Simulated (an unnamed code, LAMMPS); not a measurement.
**fcc Ag, equilibrium lattice constant a**

Reference value: 4.062 Å (measured, static lattice: zero-point anharmonic expansion removed, our sources range from 4.056 to 4.063; as tabulated in Mejia-Rodriguez and Trickey (2018), arXiv:1807.09216).

Task: Put these levels in order of the equilibrium lattice constant a that they give for fcc Ag, smallest first: EAM u3 (LAMMPS), Hartree–Fock (unnamed code), LDA (unnamed code).

Result: LDA (4.001 Å), EAM u3 (4.090 Å), Hartree–Fock (4.466 Å)

Errors against the reference: EAM u3 +0.69 %, LDA -1.50 %, Hartree–Fock +9.95 %.

Hartree–Fock leaves out electron correlation, which gives silver much of its binding, so its lattice comes out far too large. Cutoffs and k meshes differ between the levels. The unnamed code's density-functional and Hartree–Fock values are scalar-relativistic unless marked +SOC, with PAW data made under PBE.

Empirical potentials (EAM u3) are fitted to chosen data: where that held the value shown, agreement is built in, and what lay outside the fit can be far off.

Differences are worked out from the printed values.
